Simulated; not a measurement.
# PH₃: geometry and frequencies at several levels

Aim: geometry and frequencies at several levels, for PH₃, with the cost of each level.

Computed with an electronic-structure code (the levels named in each step, unless a step's input says otherwise).

### Step 1. The starting structure

Bond lengths: P1–H2 1.387 Å, P1–H3 1.387 Å, P1–H4 1.387 Å. Angles: H2–P1–H3 92.5°, H2–P1–H4 92.2°, H3–P1–H4 92.1°.

Coordinates:

```xyz
4

P     0.0046   -0.0015    0.0682
H    -0.5031    1.0766   -0.6409
H     1.0983   -0.1187   -0.7762
H    -0.7336   -0.9084   -0.6778
```

### Step 2. A rough first relaxation, PBE-D4/def2-SVP

Contents of input.yaml:

```yaml
crystal:
  periodic: [false, false, false]
  atoms:
    - { symbol: P, position_ang: [0.00461, -0.00151, 0.06817] }
    - { symbol: H, position_ang: [-0.50306, 1.07661, -0.64085] }
    - { symbol: H, position_ang: [1.09828, -0.11873, -0.77623] }
    - { symbol: H, position_ang: [-0.73361, -0.90843, -0.67781] }
basis:
  gaussian: { orbitals: def2-SVP }
hamiltonian:
  xc: pbe
  dispersion: d4
relax:
  f_tol: 0.03
  max_steps: 200
```

Started as:

```console
$ dft run input.yaml --threads 2 --pin off --max-ram 5120MiB --backend cpu --events-out ev --progress --plain --runs-dir out
```

Further steps of the session: Relaxation, PBE0-D4/def2-TZVPP; Frequencies, PBE0-D4/def2-TZVPP; Relaxation, PBE-D4/def2-TZVPP; Frequencies, PBE-D4/def2-TZVPP; Relaxation, r2SCAN-D4/def2-TZVPP; Frequencies, r2SCAN-D4/def2-TZVPP; Relaxation, B3LYP-D4/def2-TZVPP; Frequencies, B3LYP-D4/def2-TZVPP; Relaxation, B2PLYP/def2-TZVPP; Frequencies, B2PLYP/def2-TZVPP.

Before running it: what results should come out? Wanted: P1–H2 at B2PLYP/def2-TZVPP; P1–H3 at B2PLYP/def2-TZVPP; frequencies at B2PLYP/def2-TZVPP.

The runs gave:

| quantity | value |
| --- | --- |
| P1–H2 at B2PLYP/def2-TZVPP | 1.413 Å |
| P1–H3 at B2PLYP/def2-TZVPP | 1.413 Å |
| frequencies at B2PLYP/def2-TZVPP | 1028 to 2440 cm⁻¹ |

What this shows: The P–H distance spreads over 0.018 Å, from B2PLYP/def2-TZVPP (shortest) to PBE-D4/def2-TZVPP. A measured dipole moment of H3P is 0.57395 D (quoted in “Tentative detection of phosphine in IRC+10216”, 2008, arxiv:0805.4297); the calculated 0.63 D misses it by +10.4 %. 2 values of this kind are on record in papers (0.57395 to 0.58 D); this one was drawn at random among those near their median, those with a stated uncertainty first. That is B2PLYP/def2-TZVPP. No mode is imaginary, so the geometry is a minimum.

**Sources of the measured values.**

“Tentative detection of phosphine in IRC+10216”, 2008, arxiv:0805.4297 quotes, for the gas of H3P: dipole moment 0.57395 ± 0.0003 D.

Timing: 9 of the runs behind this (inputs of 4 atoms) took 4.8 to 42 s of wall time each (median 13 s), on 2 threads of Intel Xeon at 2.5 GHz (Skylake/Cascade Lake). Of these: B3LYP-D4/def2-TZVPP relaxation, 4.8 s; r2SCAN-D4/def2-TZVPP relaxation, 6.6 s; PBE-D4/def2-TZVPP vibrational analysis, 11 s; PBE0-D4/def2-TZVPP vibrational analysis, 14 s; B2PLYP/def2-TZVPP relaxation, 14 s; B2PLYP/def2-TZVPP vibrational analysis, 42 s. The times give a sense of scale, and aren't a controlled comparison. The hosts were shared with other jobs. The program was a development build.
